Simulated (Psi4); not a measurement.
**OCS (carbonyl sulfide): B3LYP/6-31G(d) (Cartesian functions)**

Aim: the vertical ionisation energy of OCS (carbonyl sulfide) at B3LYP/6-31G* (Cartesian functions), from 2 runs. 

Program for the calculation: Psi4 1.11.

**Experimental background.**

From NIST CCCBDB, for the gas: dipole moment 0.71 D.

The results are compared with them further down.

### 1 The molecule

OCS: 3 atoms, total charge 0, spin state singlet. SMILES: `O=C=S`. Geometry: relaxed at PBE0-D4/def2-TZVP.

Bond lengths: O1–C2 1.152 Å, C2–S3 1.558 Å. Angles: O1–C2–S3 180.0°.

### 2 Energy and gradient at B3LYP/6-31G(d) (Cartesian functions)

Input file cos.py:

```python
import psi4

psi4.set_memory(1600000000)
psi4.set_num_threads(1)
psi4.set_output_file('psi4.out', False)

m = psi4.geometry("""
0 1
O      0.921990     0.684410     0.582150
C      0.096740     0.071800     0.061080
S     -1.018720    -0.756210    -0.643230
units angstrom
symmetry c1
""")

psi4.set_options(dict(puream=False, e_convergence=1e-09, d_convergence=1e-08, scf_type='pk', dft_radial_points=99, dft_spherical_points=590))

result = psi4.gradient("b3lyp/6-31G*")
print('gradient / Eh bohr^-1')
print(result.np.round(6))
```

On the command line:

```sh
$ python cos.py
```

psi4.out:

```text
[...]
  Running in c1 symmetry.
[...]
  Nuclear repulsion =   79.654995893813862
[...]
  Multiplicity = 1
[...]
  Nalpha       = 15
  Nbeta        = 15
[...]
    Number of basis functions: 49
[...]
   @RKS iter   1:  -511.44594058663563   -1.68915e-01   9.46684e-03 DIIS/ADIIS
[...]
   @RKS iter  11:  -511.53492371706278    1.70530e-13   9.71721e-10 DIIS
[...]
    Orbital Energies [Eh]
    ---------------------
    Doubly Occupied:
       1A    -88.913659     2A    -19.243516     3A    -10.355359
       4A     -7.977741     5A     -5.942957     6A     -5.935348
       7A     -5.935348     8A     -1.151011     9A     -0.830661
      10A     -0.551439    11A     -0.481802    12A     -0.481802
      13A     -0.472383    14A     -0.304642    15A     -0.304642
[...]
  @RKS Final Energy:  -511.53492371706278
   => Energetics <=
    Nuclear Repulsion Energy =             79.6549958938138616
    One-Electron Energy =                -861.7897325176789991
    Two-Electron Energy =                 302.5787780196206995
    DFT Exchange-Correlation Energy =     -31.9789651128183472
    Empirical Dispersion Energy =           0.0000000000000000
    VV10 Nonlocal Energy =                  0.0000000000000000
    Total Energy =                       -511.5349237170627816
[...]
 Multipole Moments:
 ------------------------------------------------------------------------------------
     Multipole            Electronic (a.u.)      Nuclear  (a.u.)        Total (a.u.)
 ------------------------------------------------------------------------------------
 L = 1.  Multiply by 2.5417464519 to convert [e a0] to [Debye]
 Dipole X            :         -0.0000038            0.0000003           -0.0000036
 Dipole Y            :          0.0000011           -0.0000001            0.0000011
 Dipole Z            :         -0.1403006           -0.0192484           -0.1595491
 Magnitude           :                                                    0.1595491
[...]
  -Total Gradient:
     Atom            X                  Y                   Z
    ------   -----------------  -----------------  -----------------
       1        0.000001141655    -0.000000339779    -0.029025080811
       2       -0.000001693143     0.000000503913     0.011399893182
       3        0.000000550959    -0.000000163976     0.017624187348
[...]
```

Standard output:

```text
gradient / Eh bohr^-1
[[ 1.0000e-06 -0.0000e+00 -2.9025e-02]
 [-2.0000e-06  1.0000e-06  1.1400e-02]
 [ 1.0000e-06 -0.0000e+00  1.7624e-02]]
```

It took 3.9 s on 1 thread of Intel Xeon 6975P-C (Granite Rapids), shared host; peak memory 0.42 GiB.

### 3 The doublet cation at the same level

Input file calc.dat:

```
memory 1600 MB

molecule mol {
  1 2
  O      0.921990     0.684410     0.582150
  C      0.096740     0.071800     0.061080
  S     -1.018720    -0.756210    -0.643230
  symmetry c1
}

set reference uks
set puream false
set e_convergence 1e-09
set d_convergence 1e-08
set scf_type pk
set dft_radial_points 99
set dft_spherical_points 590
set maxiter 100

result, w = gradient('b3lyp/6-31G*', return_wfn=True)
print_variables()
```

On the command line:

```sh
$ psi4 calc.dat calc.out -n 1
```

calc.out:

```text
[...]
  Running in c1 symmetry.
[...]
  Nuclear repulsion =   79.654995893813862
[...]
  Multiplicity = 2
[...]
  Nalpha       = 15
  Nbeta        = 14
[...]
    Number of basis functions: 49
[...]
   @UKS iter   1:  -511.05011528048834    2.26910e-01   8.11269e-03 ADIIS/DIIS
[...]
   @UKS iter  14:  -511.12126576480972   -6.25278e-13   1.44140e-09 DIIS
[...]
   @S^2 Observed:                7.618854015E-01
[...]
    Orbital Energies [Eh]
    ---------------------
    Alpha Occupied:
       1A    -89.274569     2A    -19.568730     3A    -10.654542
       4A     -8.333777     5A     -6.302976     6A     -6.296077
       7A     -6.286625     8A     -1.456199     9A     -1.167262
      10A     -0.846604    11A     -0.788826    12A     -0.784516
      13A     -0.772210    14A     -0.647862    15A     -0.611771
    Alpha Virtual:
      16A     -0.332519    17A     -0.317024    18A     -0.230279
      19A     -0.135396    20A      0.057179    21A      0.068473
      22A      0.087530    23A      0.247318    24A      0.251862
      25A      0.257196    26A      0.355070    27A      0.391421
[...]
  @UKS Final Energy:  -511.12126576480972
   => Energetics <=
    Nuclear Repulsion Energy =             79.6549958938138616
    One-Electron Energy =                -852.1479735151945079
    Two-Electron Energy =                 293.0645544100671032
    DFT Exchange-Correlation Energy =     -31.6928425534961704
    Empirical Dispersion Energy =           0.0000000000000000
    VV10 Nonlocal Energy =                  0.0000000000000000
    Total Energy =                       -511.1212657648097206
[...]
 Multipole Moments:
 ------------------------------------------------------------------------------------
     Multipole            Electronic (a.u.)      Nuclear  (a.u.)        Total (a.u.)
 ------------------------------------------------------------------------------------
 L = 1.  Multiply by 2.5417464519 to convert [e a0] to [Debye]
 Dipole X            :          0.0000003            0.0000003            0.0000005
 Dipole Y            :         -0.0000011           -0.0000001           -0.0000012
 Dipole Z            :         -0.6031137           -0.0192484           -0.6223621
 Magnitude           :                                                    0.6223621
[...]
  -Total Gradient:
     Atom            X                  Y                   Z
    ------   -----------------  -----------------  -----------------
       1        0.000000787957    -0.000000352168     0.006849826179
       2       -0.000000410936     0.000000326999    -0.064456818235
       3       -0.000000377570     0.000000025347     0.057606361258
[...]
```

It took 6 s on 1 thread of Intel Xeon 6975P-C (Granite Rapids), shared host; peak memory 0.42 GiB.

### 4 What came out

Level: B3LYP/6-31G* (Cartesian functions).

```
                                          quantity          value
                         singlet OCS: total energy  -511.53492 Eh
                        singlet OCS: dipole moment         0.41 D
                          singlet OCS: HOMO energy       -8.29 eV
                          singlet OCS: LUMO energy       -0.77 eV
                        singlet OCS: HOMO–LUMO gap        7.52 eV
             singlet OCS: largest force on an atom     1.493 eV/Å
                      doublet cation: total energy  -511.12127 Eh
doublet cation: HOMO energy (highest over α and β)      -16.29 eV
 doublet cation: LUMO energy (lowest over α and β)      -14.21 eV
                              doublet cation: ⟨S²⟩          0.762
          doublet cation: largest force on an atom     3.315 eV/Å
vertical ionisation energy (to the doublet cation)      11.256 eV
```

What this shows: Removing an electron at fixed nuclei costs 11.26 eV (260 kcal/mol). The largest force (singlet OCS) is 1.49 eV/Å: the shape isn't a stationary point for this species at this level. The negative HOMO energy of the first species, 8.29 eV, lies 2.97 eV below that difference. At B3LYP/6-31G*: Experiment gives 0.71 D for the dipole moment (NIST CCCBDB), so the computed value is 0.30 D (43 %) too low.
